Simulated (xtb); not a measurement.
**GFN2-xTB run of HCN (hydrogen cyanide)**

We compute a structure relaxation of HCN (hydrogen cyanide). 

Program for the calculation: xtb 6.7.1 later snapshot.

1 further run of the same task is left out (set aside as unsound or not needed).

**Measured values to compare with.**

NIST CCCBDB quotes, for the gas: dipole moment 2.98 D; mean polarisability 17.5 bohr³.

How close the calculation comes is told below.

### Step 1. Starting point

HCN: 3 atoms, total charge 0, spin state singlet. SMILES: `C#N`. Geometry: relaxed at PBE0-D4/def2-TZVP. The run starts from this shape.

Bond lengths: C1–N2 1.146 Å, C1–H3 1.069 Å. Angles: N2–C1–H3 180.0°.

### Step 2. A structure relaxation at GFN2-xTB

.CHRG reads:

```
0
```

.UHF reads:

```
0
```

mol.xyz reads:

```xyz
3

C     -0.00560    -0.02440    -0.00560
N      0.25200     1.06100     0.25520
H     -0.24640    -1.03660    -0.24950
```

Command:

```sh
xtb mol.xyz -o vtight --gfn 2 > run.log
```

Standard output:

```text
* xtb version 6.7.1
[...]
          :  # basis functions                   9          :
[...]
          :  # electrons                        10          :
[...]
          :  Hamiltonian                  GFN2-xTB          :
[...]
          :  net charge                          0          :
          :  unpaired electrons                  0          :
[...]
   *** convergence criteria satisfied after 10 iterations ***
[...]
   *** GEOMETRY OPTIMIZATION CONVERGED AFTER 5 ITERATIONS ***
[...]
   *** convergence criteria satisfied after 3 iterations ***
[...]
         ::                     SUMMARY                     ::
         :::::::::::::::::::::::::::::::::::::::::::::::::::::
         :: total energy              -5.504066219638 Eh    ::
         :: gradient norm              0.000028473290 Eh/a0 ::
         :: HOMO-LUMO gap              5.949826868303 eV    ::
         ::.................................................::
         :: SCC energy                -5.632468720008 Eh    ::
         :: -> isotropic ES            0.004723905993 Eh    ::
         :: -> anisotropic ES          0.000296097588 Eh    ::
         :: -> anisotropic XC          0.021116354182 Eh    ::
         :: -> dispersion             -0.000496456754 Eh    ::
         :: repulsion energy           0.128402500370 Eh    ::
         :: add. restraining           0.000000000000 Eh    ::
         :: total charge               0.000000000000 e     ::
         :::::::::::::::::::::::::::::::::::::::::::::::::::::
[...]
         5        2.0000           -0.4498807             -12.2419 (HOMO)
         6                         -0.2312285              -6.2920 (LUMO)
[...]
     #   Z          covCN         q      C6AA      α(0)
     1   6          1.838     0.075    29.261     8.739
     2   7          0.910    -0.158    24.420     7.147
     3   1          0.927     0.083     1.952     2.185
[...]
     #   Z sym  total        # sym  WBO       # sym  WBO       # sym  WBO
 ---------------------------------------------------------------------------
     1   6      3.933 --     2      2.985     3      0.948
     2   7      3.030 --     1      2.985
     3   1      0.993 --     1      0.948
 ---------------------------------------------------------------------------
[...]
molecular dipole:
                 x           y           z       tot (Debye)
 q only:       -0.114      -0.478      -0.115
   full:       -0.232      -0.977      -0.235       2.622
molecular quadrupole (traceless):
[...]
          | TOTAL ENERGY               -5.504066219638 Eh   |
          | GRADIENT NORM               0.000028473290 Eh/α |
          | HOMO-LUMO GAP               5.949826868303 eV   |
           -------------------------------------------------
[...]
```

Standard error:

```text
normal termination of xtb
```

Wall time 0.03 s (1 thread of Arm Neoverse N1, shared host).

Step by step:

```
step  energy from the first frame kept (eV)
   0                                 0.0000
   1                                -0.0058
   2                                -0.0062
   3                                -0.0062
   4                                -0.0062
```

After the run. Bond lengths: C1–N2 1.138 Å, C1–H3 1.058 Å. Angles: N2–C1–H3 180.0°.

### Step 3. Results

At GFN2-xTB:

| quantity | value |
| --- | --- |
| total energy at the end | -5.50407 Eh |
| dipole moment | 2.62 D |
| HOMO energy | -12.24 eV |
| LUMO energy | -6.29 eV |
| HOMO–LUMO gap | 5.95 eV |
| dispersion energy | -1.30 kJ/mol |
| mean polarisability (D4 model) | 18.1 bohr³ |

What this shows: At the final geometry: Bond lengths: C1–N2 1.138 Å, C1–H3 1.058 Å. Angles: N2–C1–H3 180.0°. The optimisation took 5 steps and changed the energy by -0.006 eV. Mulliken charges run from -0.16 on N2 to +0.08 on H3. The measured dipole moment is 2.98 D (NIST CCCBDB); the computed value is 0.36 D (12 %) too low. The measured mean polarisability is 17.5 bohr³ (NIST CCCBDB); the computed value is 0.6 bohr³ (3 %) too high.
